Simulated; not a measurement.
# BH₂S (doublet): PBE, r2SCAN, PBE0, B3LYP, wB97M-V, B2PLYP, RPA-PBE over vertical spin and charge gaps, cc-pVDZ, part 2 of 3

Gaussian basis; cc-pVDZ, all electrons in the functionals, frozen cores in the correlation of double hybrids and RPA.

### Step 13. PBE0, charge 1, triplet

in.yaml

```yaml
crystal:
  periodic: [false, false, false]
  atoms:
    - {symbol: B, position_ang: [0.000000, -0.247959, 1.248665]}
    - {symbol: S, position_ang: [0.000000, 0.102017, -0.457708]}
    - {symbol: H, position_ang: [0.000000, 0.569475, 2.112516]}
    - {symbol: H, position_ang: [0.000000, -1.155317, -0.944703]}
basis:
  gaussian: {orbitals: cc-pVDZ}
total_charge: 1
magnetization: {spin_polarized: true, initial_magnetization: 2}
hamiltonian: {xc: {name: PBE0}}
output: {forces: true, orbitals: {seedname: orbitals}}
```

Run with:

```
$ dft run in.yaml --threads 1 --pin off --events-out ev --progress --plain --max-ram 2816MiB --backend cpu
```

Standard output:

```text
Functional definition: PBE0
  name "PBE0"
  cite "Adamo & Barone, J. Chem. Phys. 110, 6158 (1999) doi:10.1063/1.478522"
  cite "Perdew, Burke & Ernzerhof, Phys. Rev. Lett. 77, 3865 (1996) doi:10.1103/PhysRevLett.77.3865"
  parent pbe
  parameter a = 0.25
  parameter kappa = 0.804
  parameter beta = 0.06672455060314922
  exchange = (1 - a)*pbe_x(kappa = kappa, mu = beta*pi^2/3) + a*exact_x
  correlation = pbe_c(beta = beta)
414 factors; integrals over basis functions are off by at most 9.7e-4 eV
mean field evaluation 1: about -11525.4752 eV, gradient 1.1e1 eV
mean field evaluation 2: about -11526.0926 eV, gradient 7.8e0 eV
mean field evaluation 4: about -11526.5405 eV, gradient 3.8e-1 eV
mean field evaluation 8: about -11526.6564 eV, gradient 1.2e-2 eV
mean field evaluation 16: about -11526.6564 eV, gradient 3.3e-5 eV
mean field -11526.65639670 eV, -423.5968095305 hartree, gradient 3.3e-5 eV, S^2 2.005024; 1 other end points of the search recorded, 0 dependent functions left out
the calculation of the forces begins
reference -11526.65641854 eV, -423.5968103329 hartree; 12, 10 occupied and 30, 32 virtual orbitals, 414 factors
Total energy: -11526.65641854 eV, -423.5968103329 hartree
Atom 0 at     0.000000    -0.247959     1.248665 Å, force     0.000000    -0.749303     3.444728 eV/Å
Atom 1 at     0.000000     0.102017    -0.457708 Å, force     0.000000     1.389845    -3.067261 eV/Å
Atom 2 at     0.000000     0.569475     2.112516 Å, force    -0.000000     0.091142     0.024907 eV/Å
Atom 3 at     0.000000    -1.155317    -0.944703 Å, force    -0.000000    -0.731684    -0.402374 eV/Å
Dipole moment:    -0.000000    -0.154711    -0.071557 e Å
```

Run time: 0.97 s. Hardware: 1 thread of AMD EPYC 7R13, shared host.

From the report: ⟨S²⟩ of the determinant 2.005 (pure triplet: 2.00).

From charge 0, doublet: +257.6 kcal/mol.

### Step 14. B3LYP, charge 0, doublet

in.yaml: that of step 13 with these lines changed.

```diff
@@ -9,5 +9,3 @@
   gaussian: {orbitals: cc-pVDZ}
-total_charge: 1
-magnetization: {spin_polarized: true, initial_magnetization: 2}
-hamiltonian: {xc: {name: PBE0}}
-output: {forces: true, orbitals: {seedname: orbitals}}
+magnetization: {spin_polarized: true, initial_magnetization: 1}
+hamiltonian: {xc: {name: B3LYP}}
```

The command is unchanged.

Standard output, shortened:

```text
Functional definition: B3LYP
  name "B3LYP"
  cite "Stephens, Devlin, Chabalowski & Frisch, J. Phys. Chem. 98, 11623 (1994) doi:10.1021/j100096a001"
  cite "Becke, Phys. Rev. A 38, 3098 (1988) doi:10.1103/PhysRevA.38.3098"
  cite "Lee, Yang & Parr, Phys. Rev. B 37, 785 (1988) doi:10.1103/PhysRevB.37.785"
  cite "Vosko, Wilk & Nusair, Can. J. Phys. 58, 1200 (1980) doi:10.1139/p80-159"
[...]
414 factors; integrals over basis functions are off by at most 9.7e-4 eV
[...]
mean field -11543.21454881 eV, -424.2053103970 hartree, gradient 3.0e-5 eV, S^2 0.753085; 0 other end points of the search recorded, 0 dependent functions left out
reference -11543.21473885 eV, -424.2053173808 hartree; 12, 11 occupied and 30, 31 virtual orbitals, 414 factors
Total energy: -11543.21473885 eV, -424.2053173808 hartree
```

It took 0.88 s on 1 thread of AMD EPYC 7R13, shared host.

From the report: ⟨S²⟩ of the determinant 0.753 (pure doublet: 0.75).

### Step 15. B3LYP, charge 0, quartet

in.yaml: that of step 14 with these lines changed.

```diff
@@ -9,3 +9,3 @@
   gaussian: {orbitals: cc-pVDZ}
-magnetization: {spin_polarized: true, initial_magnetization: 1}
+magnetization: {spin_polarized: true, initial_magnetization: 3}
 hamiltonian: {xc: {name: B3LYP}}
```

The command is unchanged.

Standard output, shortened:

```text
Functional definition: B3LYP
  name "B3LYP"
  cite "Stephens, Devlin, Chabalowski & Frisch, J. Phys. Chem. 98, 11623 (1994) doi:10.1021/j100096a001"
  cite "Becke, Phys. Rev. A 38, 3098 (1988) doi:10.1103/PhysRevA.38.3098"
  cite "Lee, Yang & Parr, Phys. Rev. B 37, 785 (1988) doi:10.1103/PhysRevB.37.785"
  cite "Vosko, Wilk & Nusair, Can. J. Phys. 58, 1200 (1980) doi:10.1139/p80-159"
[...]
414 factors; integrals over basis functions are off by at most 9.7e-4 eV
[...]
mean field -11538.16403823 eV, -424.0197075566 hartree, gradient 2.7e-5 eV, S^2 3.757290; 1 other end points of the search recorded, 0 dependent functions left out
reference -11538.16423410 eV, -424.0197147547 hartree; 13, 10 occupied and 29, 32 virtual orbitals, 414 factors
Total energy: -11538.16423410 eV, -424.0197147547 hartree
```

Run time: 0.92 s. Hardware: 1 thread of AMD EPYC 7R13, shared host.

From the report: ⟨S²⟩ of the determinant 3.757 (pure quartet: 3.75).

From charge 0, doublet: +116.5 kcal/mol.

### Step 16. B3LYP, charge 1, singlet

in.yaml: that of step 15 with these lines changed.

```diff
@@ -9,3 +9,3 @@
   gaussian: {orbitals: cc-pVDZ}
-magnetization: {spin_polarized: true, initial_magnetization: 3}
+total_charge: 1
 hamiltonian: {xc: {name: B3LYP}}
```

The command is unchanged.

Standard output, shortened:

```text
Functional definition: B3LYP
  name "B3LYP"
  cite "Stephens, Devlin, Chabalowski & Frisch, J. Phys. Chem. 98, 11623 (1994) doi:10.1021/j100096a001"
  cite "Becke, Phys. Rev. A 38, 3098 (1988) doi:10.1103/PhysRevA.38.3098"
  cite "Lee, Yang & Parr, Phys. Rev. B 37, 785 (1988) doi:10.1103/PhysRevB.37.785"
  cite "Vosko, Wilk & Nusair, Can. J. Phys. 58, 1200 (1980) doi:10.1139/p80-159"
[...]
414 factors; integrals over basis functions are off by at most 9.7e-4 eV
[...]
mean field -11534.76602149 eV, -423.8948327446 hartree, gradient 3.4e-5 eV, S^2 0.000000; 0 other end points of the search recorded, 0 dependent functions left out
reference -11534.76620959 eV, -423.8948396572 hartree; 11, 11 occupied and 31, 31 virtual orbitals, 414 factors
Total energy: -11534.76620959 eV, -423.8948396572 hartree
```

Run time: 0.46 s. Hardware: 1 thread of AMD EPYC 7R13, shared host.

From charge 0, doublet: +194.8 kcal/mol.

### Step 17. B3LYP, charge 1, triplet

in.yaml: that of step 16 with these lines changed.

```diff
@@ -10,2 +10,3 @@
 total_charge: 1
+magnetization: {spin_polarized: true, initial_magnetization: 2}
 hamiltonian: {xc: {name: B3LYP}}
```

Launched as before.

Standard output, shortened:

```text
Functional definition: B3LYP
  name "B3LYP"
  cite "Stephens, Devlin, Chabalowski & Frisch, J. Phys. Chem. 98, 11623 (1994) doi:10.1021/j100096a001"
  cite "Becke, Phys. Rev. A 38, 3098 (1988) doi:10.1103/PhysRevA.38.3098"
  cite "Lee, Yang & Parr, Phys. Rev. B 37, 785 (1988) doi:10.1103/PhysRevB.37.785"
  cite "Vosko, Wilk & Nusair, Can. J. Phys. 58, 1200 (1980) doi:10.1139/p80-159"
[...]
414 factors; integrals over basis functions are off by at most 9.7e-4 eV
[...]
mean field -11532.02332168 eV, -423.7940403857 hartree, gradient 2.5e-5 eV, S^2 2.003820; 1 other end points of the search recorded, 0 dependent functions left out
reference -11532.02351685 eV, -423.7940475578 hartree; 12, 10 occupied and 30, 32 virtual orbitals, 414 factors
Total energy: -11532.02351685 eV, -423.7940475578 hartree
```

Wall time 0.83 s (1 thread of AMD EPYC 7R13, shared host).

From the report: ⟨S²⟩ of the determinant 2.004 (pure triplet: 2.00).

From charge 0, doublet: +258.1 kcal/mol.

### Step 18. wB97M-V, charge 0, doublet

in.yaml: that of step 17 with these lines changed.

```diff
@@ -9,4 +9,4 @@
   gaussian: {orbitals: cc-pVDZ}
-total_charge: 1
-magnetization: {spin_polarized: true, initial_magnetization: 2}
-hamiltonian: {xc: {name: B3LYP}}
+magnetization: {spin_polarized: true, initial_magnetization: 1}
+hamiltonian: {xc: {name: wB97M-V}}
+output: {orbitals: {seedname: orbitals}}
```

Launched as before.

Standard output, shortened:

```text
Functional definition: wB97M-V
  name "wB97M-V"
  cite "Mardirossian & Head-Gordon, J. Chem. Phys. 144, 214110 (2016) doi:10.1063/1.4952647"
  cite "Becke, J. Chem. Phys. 107, 8554 (1997) doi:10.1063/1.475007"
  cite "Vydrov & Van Voorhis, J. Chem. Phys. 133, 244103 (2010) doi:10.1063/1.3521275"
  # Of w^i u^j: cxij and so on, Table III.
[...]
  gx(w, u) = 1 - cx + cx01*u + cx10*w
[...]
414 factors; integrals over basis functions are off by at most 9.7e-4 eV
137 factors; integrals over basis functions are off by at most 1.3e-5 eV
[...]
mean field -11541.36247621 eV, -424.1372479844 hartree, gradient 1.1e-5 eV, S^2 0.753243; 0 other end points of the search recorded, 0 dependent functions left out
reference -11541.36250607 eV, -424.1372490817 hartree; 12, 11 occupied and 30, 31 virtual orbitals, 414 factors
Total energy: -11541.36250607 eV, -424.1372490817 hartree
```

Run time: 2.9 s. Hardware: 1 thread of AMD EPYC 7R13, shared host.

From the report: ⟨S²⟩ of the determinant 0.753 (pure doublet: 0.75).

### Step 19. wB97M-V, charge 0, quartet

in.yaml: that of step 18 with these lines changed.

```diff
@@ -9,4 +9,4 @@
   gaussian: {orbitals: cc-pVDZ}
-magnetization: {spin_polarized: true, initial_magnetization: 1}
+magnetization: {spin_polarized: true, initial_magnetization: 3}
 hamiltonian: {xc: {name: wB97M-V}}
-output: {orbitals: {seedname: orbitals}}
+output: {forces: true, orbitals: {seedname: orbitals}}
```

The command is unchanged.

Standard output:

```text
Functional definition: wB97M-V
  name "wB97M-V"
  cite "Mardirossian & Head-Gordon, J. Chem. Phys. 144, 214110 (2016) doi:10.1063/1.4952647"
  cite "Becke, J. Chem. Phys. 107, 8554 (1997) doi:10.1063/1.475007"
  cite "Vydrov & Van Voorhis, J. Chem. Phys. 133, 244103 (2010) doi:10.1063/1.3521275"
  # Of w^i u^j: cxij and so on, Table III.
  parameter omega = 0.3/bohr
  parameter cx = 0.15
  parameter cx01 = 1.007
  parameter cx10 = 0.259
  parameter css00 = 0.443
  parameter css04 = -1.437
  parameter css10 = -4.535
  parameter css20 = -3.390
  parameter css43 = 4.278
  parameter cos00 = 1.000
  parameter cos10 = 1.358
  parameter cos20 = 2.924
  parameter cos21 = -8.812
  parameter cos60 = -1.390
  parameter cos61 = 9.142
  parameter b = 6.0
  parameter c = 0.01
  gx(w, u) = 1 - cx + cx01*u + cx10*w
  gss(w, u) = css00 + css04*u^4 + css10*w + css20*w^2 + css43*w^4*u^3
  gos(w, u) = cos00 + cos10*w + (cos20 + cos21*u)*w^2 + (cos60 + cos61*u)*w^6
  exchange = spin_sum(e_x_unif_sr(omega)*gx(b97_w, b97_u_x)) + cx*exact_x_sr(omega) + exact_x_lr(omega)
  correlation = spin_sum(e_c_pw_mod_same_spin*gss(b97_w, b97_u_same))
      + integral(e_c_pw_mod_opposite_spin*gos(b97_w_opposite, b97_u_opposite)) + vv10(b, c)
414 factors; integrals over basis functions are off by at most 9.7e-4 eV
137 factors; integrals over basis functions are off by at most 1.3e-5 eV
mean field evaluation 1: about -11534.3420 eV, gradient 1.4e1 eV
mean field evaluation 2: about -11535.7549 eV, gradient 7.2e0 eV
mean field evaluation 4: about -11536.1326 eV, gradient 4.0e-1 eV
mean field evaluation 8: about -11536.2088 eV, gradient 4.9e-2 eV
mean field evaluation 16: about -11536.2089 eV, gradient 5.5e-5 eV
mean field -11536.20887718 eV, -423.9478567132 hartree, gradient 5.6e-5 eV, S^2 3.754752; 1 other end points of the search recorded, 0 dependent functions left out
the calculation of the forces begins
reference -11536.20890672 eV, -423.9478577987 hartree; 13, 10 occupied and 29, 32 virtual orbitals, 414 factors
Total energy: -11536.20890672 eV, -423.9478577987 hartree
Atom 0 at     0.000000    -0.247959     1.248665 Å, force    -0.000000    -0.901749     4.168243 eV/Å
Atom 1 at     0.000000     0.102017    -0.457708 Å, force    -0.000000     1.207838    -3.708041 eV/Å
Atom 2 at     0.000000     0.569475     2.112516 Å, force     0.000000     0.159592    -0.012524 eV/Å
Atom 3 at     0.000000    -1.155317    -0.944703 Å, force     0.000000    -0.465681    -0.447678 eV/Å
Dipole moment:    -0.000000     0.012133    -0.882794 e Å
```

Wall time 3.4 s (1 thread of AMD EPYC 7R13, shared host).

From the report: ⟨S²⟩ of the determinant 3.755 (pure quartet: 3.75).

From charge 0, doublet: +118.8 kcal/mol.

### Step 20. wB97M-V, charge 1, singlet

in.yaml: that of step 19 with these lines changed.

```diff
@@ -9,4 +9,4 @@
   gaussian: {orbitals: cc-pVDZ}
-magnetization: {spin_polarized: true, initial_magnetization: 3}
+total_charge: 1
 hamiltonian: {xc: {name: wB97M-V}}
-output: {forces: true, orbitals: {seedname: orbitals}}
+output: {orbitals: {seedname: orbitals}}
```

The command is unchanged.

Standard output, shortened:

```text
Functional definition: wB97M-V
  name "wB97M-V"
  cite "Mardirossian & Head-Gordon, J. Chem. Phys. 144, 214110 (2016) doi:10.1063/1.4952647"
  cite "Becke, J. Chem. Phys. 107, 8554 (1997) doi:10.1063/1.475007"
  cite "Vydrov & Van Voorhis, J. Chem. Phys. 133, 244103 (2010) doi:10.1063/1.3521275"
  # Of w^i u^j: cxij and so on, Table III.
[...]
  gx(w, u) = 1 - cx + cx01*u + cx10*w
[...]
414 factors; integrals over basis functions are off by at most 9.7e-4 eV
137 factors; integrals over basis functions are off by at most 1.3e-5 eV
[...]
mean field -11533.10733941 eV, -423.8338773025 hartree, gradient 7.7e-5 eV, S^2 0.000000; 0 other end points of the search recorded, 0 dependent functions left out
reference -11533.10736975 eV, -423.8338784175 hartree; 11, 11 occupied and 31, 31 virtual orbitals, 414 factors
Total energy: -11533.10736975 eV, -423.8338784175 hartree
```

It took 1.4 s on 1 thread of AMD EPYC 7R13, shared host.

From charge 0, doublet: +190.4 kcal/mol.

### Step 21. wB97M-V, charge 1, triplet

in.yaml: that of step 20 with these lines changed.

```diff
@@ -10,3 +10,4 @@
 total_charge: 1
+magnetization: {spin_polarized: true, initial_magnetization: 2}
 hamiltonian: {xc: {name: wB97M-V}}
-output: {orbitals: {seedname: orbitals}}
+output: {forces: true, orbitals: {seedname: orbitals}}
```

Same command.

Standard output:

```text
Functional definition: wB97M-V
  name "wB97M-V"
  cite "Mardirossian & Head-Gordon, J. Chem. Phys. 144, 214110 (2016) doi:10.1063/1.4952647"
  cite "Becke, J. Chem. Phys. 107, 8554 (1997) doi:10.1063/1.475007"
  cite "Vydrov & Van Voorhis, J. Chem. Phys. 133, 244103 (2010) doi:10.1063/1.3521275"
  # Of w^i u^j: cxij and so on, Table III.
  parameter omega = 0.3/bohr
  parameter cx = 0.15
  parameter cx01 = 1.007
  parameter cx10 = 0.259
  parameter css00 = 0.443
  parameter css04 = -1.437
  parameter css10 = -4.535
  parameter css20 = -3.390
  parameter css43 = 4.278
  parameter cos00 = 1.000
  parameter cos10 = 1.358
  parameter cos20 = 2.924
  parameter cos21 = -8.812
  parameter cos60 = -1.390
  parameter cos61 = 9.142
  parameter b = 6.0
  parameter c = 0.01
  gx(w, u) = 1 - cx + cx01*u + cx10*w
  gss(w, u) = css00 + css04*u^4 + css10*w + css20*w^2 + css43*w^4*u^3
  gos(w, u) = cos00 + cos10*w + (cos20 + cos21*u)*w^2 + (cos60 + cos61*u)*w^6
  exchange = spin_sum(e_x_unif_sr(omega)*gx(b97_w, b97_u_x)) + cx*exact_x_sr(omega) + exact_x_lr(omega)
  correlation = spin_sum(e_c_pw_mod_same_spin*gss(b97_w, b97_u_same))
      + integral(e_c_pw_mod_opposite_spin*gos(b97_w_opposite, b97_u_opposite)) + vv10(b, c)
414 factors; integrals over basis functions are off by at most 9.7e-4 eV
137 factors; integrals over basis functions are off by at most 1.3e-5 eV
mean field evaluation 1: about -11529.5609 eV, gradient 8.0e0 eV
mean field evaluation 2: about -11530.0600 eV, gradient 2.9e0 eV
mean field evaluation 4: about -11530.1434 eV, gradient 2.6e-1 eV
mean field evaluation 8: about -11530.2140 eV, gradient 3.6e-2 eV
mean field evaluation 16: about -11530.2141 eV, gradient 8.0e-5 eV
mean field -11530.21406300 eV, -423.7275513554 hartree, gradient 8.0e-5 eV, S^2 2.002462; 1 other end points of the search recorded, 0 dependent functions left out
the calculation of the forces begins
reference -11530.21409261 eV, -423.7275524436 hartree; 12, 10 occupied and 30, 32 virtual orbitals, 414 factors
Total energy: -11530.21409261 eV, -423.7275524436 hartree
Atom 0 at     0.000000    -0.247959     1.248665 Å, force    -0.000000    -0.609902     3.462267 eV/Å
Atom 1 at     0.000000     0.102017    -0.457708 Å, force    -0.000000     1.296089    -3.035882 eV/Å
Atom 2 at     0.000000     0.569475     2.112516 Å, force     0.000000    -0.020244    -0.053831 eV/Å
Atom 3 at     0.000000    -1.155317    -0.944703 Å, force    -0.000000    -0.665943    -0.372553 eV/Å
Dipole moment:    -0.000000    -0.147631    -0.082397 e Å
```

It took 3.3 s on 1 thread of AMD EPYC 7R13, shared host.

From the report: ⟨S²⟩ of the determinant 2.002 (pure triplet: 2.00).

From charge 0, doublet: +257.1 kcal/mol.

### Step 22. B2PLYP, charge 0, doublet

in.yaml: that of step 21 with these lines changed.

```diff
@@ -9,5 +9,4 @@
   gaussian: {orbitals: cc-pVDZ}
-total_charge: 1
-magnetization: {spin_polarized: true, initial_magnetization: 2}
-hamiltonian: {xc: {name: wB97M-V}}
-output: {forces: true, orbitals: {seedname: orbitals}}
+magnetization: {spin_polarized: true, initial_magnetization: 1}
+hamiltonian: {xc: {name: B2PLYP}}
+correlation: {electrons: outside_noble_gas}
```

Same command.

Standard output, shortened:

```text
Functional definition: B2PLYP
  name "B2PLYP"
  cite "Grimme, J. Chem. Phys. 124, 034108 (2006) doi:10.1063/1.2148954"
  cite "Becke, Phys. Rev. A 38, 3098 (1988) doi:10.1103/PhysRevA.38.3098"
  cite "Lee, Yang & Parr, Phys. Rev. B 37, 785 (1988) doi:10.1103/PhysRevB.37.785"
[...]
414 factors; integrals over basis functions are off by at most 9.7e-4 eV
[...]
mean field -11536.04379260 eV, -423.9417899669 hartree, gradient 2.3e-6 eV, S^2 0.754380; 0 other end points of the search recorded, 0 dependent functions left out
6 core orbitals not correlated: weight in the atoms' cores, before any rotation towards them, 1.000 or more for the frozen orbitals, at most 0.000 for the correlated occupied ones
reference -11536.04391330 eV, -423.9417944022 hartree; 6, 5 occupied and 30, 31 virtual orbitals, 414 factors
second order -6.78588340 eV of doubles, -0.00000000 eV of singles
Total energy: -11537.87610181 eV, -424.0091260884 hartree
```

Wall time 0.98 s (1 thread of AMD EPYC 7R13, shared host).

From the report: ⟨S²⟩ of the determinant 0.754 (pure doublet: 0.75).

(Part 2 of 3 ends here.)
